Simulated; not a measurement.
# CdS: computed property card

CdS:
```
CdS
1.0
    0.00000     2.93890     2.93890
    2.93890     0.00000     2.93890
    2.93890     2.93890     0.00000
S Cd
1 1
Direct
  0.75000   0.75000   0.75000
  0.00000   0.00000   0.00000
```

Space group F-43m (No. 216), zinc blende; conventional cell a = b = c = 5.878 Å, α = β = γ = 90.00°.

Method: the unnamed program at the r²SCAN level (PAW). Geometry: relaxed at this level of theory. Other levels are named where they apply.

**Cell and energy**

```json
{
 "volume_per_atom": "25.38 Å³",
 "density": "4.73 g/cm³",
 "Formation energy from the elements (no fitted shifts)": "-0.81 eV/atom"
}
```

**Electronic structure**

```json
{
  "band_gap": "1.54 eV (direct)",
  "valence_band_maximum": "at Γ",
  "conduction_band_minimum": "at Γ",
  "electron_effective_mass": "0.15 mₑ (isotropic)",
  "Electron effective mass with spin–orbit coupling": "0.15 mₑ (isotropic)",
  "Hole effective mass, band 1 of 3 at the edge": "0.79 along [100], 3.4 along [110], 1.6 along [111] (mₑ)",
  "Hole effective mass, band 2 of 3 at the edge": "0.79 along [100], 0.79 along [110], 1.6 along [111] (mₑ)",
  "Hole effective mass, band 3 of 3 at the edge": "0.17 along [100], 0.14 along [110], 0.14 along [111] (mₑ)",
  "HSE06 gap on the r²SCAN cell": "2.11 eV",
  "Gap with spin–orbit coupling": "1.53 eV"
}
```

**Mechanics**

```json
{
  "Bulk modulus (Birch–Murnaghan fit)": "60.5 GPa",
  "Pressure derivative B′": "4.5",
  "Elastic constants (relaxed ions, GPa)": "C11 = 72.8, C12 = 54.4, C44 = 25.8",
  "mechanical_stability": "stable (all eigenvalues of C positive)",
  "hill_bulk_and_shear_moduli": "60.5 and 17.1 GPa",
  "Young's modulus": "46.8 GPa",
  "Poisson's ratio": "0.37",
  "debye_temperature_from_the_elastic_constants": "217 K",
  "Piezoelectric stress constants (proper, relaxed ions, C/m²)": "e14 = e25 = e36 = -0.29"
}
```

**Dielectric response**

```json
{
  "Electronic dielectric constant ε∞ (DFPT)": "5.50",
  "Static dielectric constant ε0 (ions relaxed, cell fixed)": "9.09",
  "Born charges (a third of the trace)": "S -2.19, Cd +2.19 e",
  "Largest static χ(2) component": "33 pm/V"
}
```

**Phonons**

```json
{
 "Highest zone-centre frequency (without LO–TO term)": "228 cm^-1",
 "zone_centre_stability": "no imaginary mode at Γ",
 "dynamical_stability_on_the_path": "stable (no imaginary branch)",
 "zero_point_energy": "32.1 meV/atom",
 "Vibrational entropy at 300 K": "36.5 J/(K·mol of atoms)"
}
```

**Charges**

```json
{
  "bader_charges": "S -0.94, Cd +0.94 e"
}
```

Measured values beside these (the calculation is for a static lattice, so differences also hold thermal and zero-point effects unless the basis says static lattice):

```tsv
quantity	measured	r²SCAN	basis and source
gap (eV)	2.48	1.54 (1.53 with spin–orbit coupling); HSE06 2.11	0 K or low temperature; 4 K; as given in arXiv:1206.3780
a (Å)	5.832	5.878	room temperature; as given in arXiv:1206.3780
```

The cell was relaxed with r²SCAN under the symmetry of its start. Signs of piezoelectric constants follow the polarity of the cell as given. The references are the lowest solids computed at this level, not always the standard phases. Scalar-relativistic: spin–orbit coupling is off unless named, which matters more the heavier the elements.

Potentials: the later of the program's two PAW sets.
